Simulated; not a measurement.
# PBE against other levels and measurement: pyrite PtSb₂

Programs: an electronic-structure code.

| property | PBE | LDA | PBEsol | r²SCAN | HSE06 | reference | PBE less reference |
|---|---|---|---|---|---|---|---|
| lattice constant a (Å) | 6.553 | 6.422 | 6.463 | 6.504 | 6.465 | 6.44* | +1.75 % |
| bulk modulus (GPa) | 105 | 127 | 120 | 116 | – | – | – |
| cohesive energy (eV/atom) | 4.11 | 5.31 | 4.70 | 4.12 | 3.92 | – | – |
| band gap (eV), at the measured cell, all with SOC | 0.00 | 0.00 | 0.00 | 0.05 | 0.17 | 0.11 | -0.11 eV |
| enthalpy of formation (eV/atom) | -0.467 | -0.506 | -0.496 | -0.530 | -0.625 | – | – |

PBE is well off the measurement for the lattice constant a (+1.75 %).  In between: band gap (-0.11 eV). Where no measured value is used, PBE differs from r²SCAN by -9.5 % in the bulk modulus; from HSE06 by +0.19 eV/atom in the cohesive energy; from HSE06 by +0.158 eV/atom in the formation enthalpy.

A star marks values at room or unstated temperature without corrections; heat and zero-point motion as a rule enlarge cells and lower moduli and gaps.

Low-temperature values still hold zero-point motion unless their source removed it.

Called well off clearly beyond 0.30 eV for the band gap (bounds picked here from the quality of each reference); the lattice constant a is called against an uncorrected reference, since a correction would as a rule widen the miss or is far smaller.

The references are measured values: lattice constant a unstated, band gap low temperature.

Unless a row names a cell, each level is at its own relaxed cell.

A gap of zero means that the bands touch or overlap. Density-functional gaps are differences of (generalised) Kohn–Sham levels.

Caveats: an element that serves as reference relaxed to a cell well above its measured volume (PBE); the free atom's electronic state is in doubt (PBE, PBEsol, HSE06). The program's density-functional and Hartree–Fock values are scalar-relativistic unless marked +SOC, with PAW data made under PBE.

References as tabulated in Saeed et al. (2013), arXiv:1402.4256.
